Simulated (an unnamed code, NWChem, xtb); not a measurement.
Loss of CH4: C3H6O → C2H2O + CH4

Species: C3H6O (acetone) `CC(C)=O`, singlet; C2H2O `C=C=O`, singlet; CH4 (methane) `C`, singlet. 

Shapes, held fixed at every level: PBE0-D4/def2-TZVP. Programs: unnamed code, NWChem 7.3.0, xtb 6.7.1. The zero-point and thermal change to 298 K, harmonic and unscaled (PBE0-D4/def2-TZVP), is -13.7 kJ/mol.

**What was measured.** Tabulated heats of formation (Active Thermochemical Tables): C3H6O -216.1; C2H2O -48.6; CH4 -74.5 kJ/mol, which give ΔH(298 K) = +93.0 kJ/mol.

| level | kind | ΔH (kJ/mol) | computed − measured |
| --- | --- | --- | --- |
| GFN0-xTB | semi-empirical | +17.8 | -75.2 |
| HF/def2-TZVPP | Hartree–Fock | +80.0 | -13.0 |
| PBE0/def2-SVP | global hybrid | +105.7 | +12.7 |
| PBE0-D4/def2-TZVPP | global hybrid | +98.5 | +5.5 |
| MP2/def2-SVP | perturbation theory | +95.8 | +2.9 |
| MP2/def2-TZVPP | perturbation theory | +90.0 | -3.0 |
| CCSD(T)/def2-SVP | coupled cluster or CI | +98.6 | +5.6 |
| CCSD(T)/def2-TZVPP | coupled cluster or CI | +91.7 | -1.3 |
| CCSD(T)/CBS estimate | coupled cluster or CI | +95.7 | +2.8 |

Nearest: CCSD(T)/def2-TZVPP (-1.3); farthest: GFN0-xTB (-75.2). 6 of 9 levels lie within 10 kJ/mol. The CBS estimate extrapolates MP2 from def2-TZVPP and def2-QZVPP and adds CCSD(T) − MP2 in the triple-zeta set, cores frozen.
